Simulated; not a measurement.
Rock-salt SnTe (cubic form, which distorts at low temperature), treated with BLYP (PAW).

Settings: plane-wave cutoff 520 eV, 10×10×10 k mesh, Fermi–Dirac smearing 0.01 eV, scalar-relativistic PAW data made under PBE.

Properties against volume:

| V (Å³/atom) | P (GPa) | direct gap at Γ (eV) | smallest gap on the k mesh (eV) |
|---|---|---|---|
| 33.736 | 2.34 | 5.057 | 0.262 |
| 34.454 | 1.47 | 4.954 | 0.310 |
| 35.171 | 0.70 | 4.853 | 0.355 |
| 35.889 | 0.00 | 4.755 | 0.396 |
| 36.607 | -0.62 | 4.660 | 0.435 |
| 37.325 | -1.18 | 4.567 | 0.470 |
| 38.042 | -1.68 | 4.477 | 0.503 |

The fundamental gap (0.40 eV at the equilibrium volume, with added k points) lies elsewhere than Γ–Γ.

Measured, for comparison: band gap 0.3 eV (4 K, zero-point motion not removed, bulk gap, ARPES or transport; rounded; as tabulated in Ando (2013), arXiv:1304.5693).

Note: the cell's volume is over a tenth larger than the published one, an overestimate by BLYP, and the gap depends on volume; symmetry holds this phase in the static calculation, where it need not be a minimum.

Spin–orbit coupling is not included; with these elements it can move the gap by several tenths of an eV or more. The real gap of cubic SnTe is inverted (the band edges at L are swapped), so a computed gap of similar size doesn't by itself mean agreement with the measured one.
